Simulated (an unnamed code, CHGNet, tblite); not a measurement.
## Elastic constant C44 of rock-salt KBr: levels of theory against measurement

Reference value: 5.1 GPa (measured, temperature not stated, not corrected to a static lattice; as tabulated in Oses et al. (2018), arXiv:1811.08464).

Task: What do GFN1-xTB, CHGNet 0.3.0, LDA, PBE, HSE06 give, and how far is each from the reference?

Result: 
```
level (code)           value (GPa)  cell (Å³/atom)  difference (%)
---------------------  -----------  --------------  --------------
GFN1-xTB (tblite)              0.4           32.58             -92
CHGNet 0.3.0 (CHGNet)          3.8           37.96             -25
LDA (unnamed code)                   5.1           32.34             0.0
PBE (unnamed code)                   5.2           37.68            +2.0
HSE06 (unnamed code)                 5.4           37.02            +5.9
```

The reference's temperature isn't stated, so close values are not ranked against it. Off by more than 25 % (a bound picked here): GFN1-xTB (-92 %), CHGNet 0.3.0 (-25 %).

The measured value isn't corrected to a static lattice, so vibrations enter the comparison. A static lattice is as a rule stiffer than a warm one, by over a tenth in soft solids.  GFN1-xTB: the method was fitted mainly to molecules. GFN1-xTB: the run uses a supercell at the zone centre in place of a k mesh. Each level is taken at its own relaxed cell. The unnamed code's density-functional and Hartree–Fock values are scalar-relativistic unless marked +SOC, with PAW data made under PBE.

Machine-learned potentials (CHGNet 0.3.0) are trained on DFT data, which may include these solids.

Differences are worked out from the printed values.

The unnamed code is a quantum-chemistry and plane-wave program.
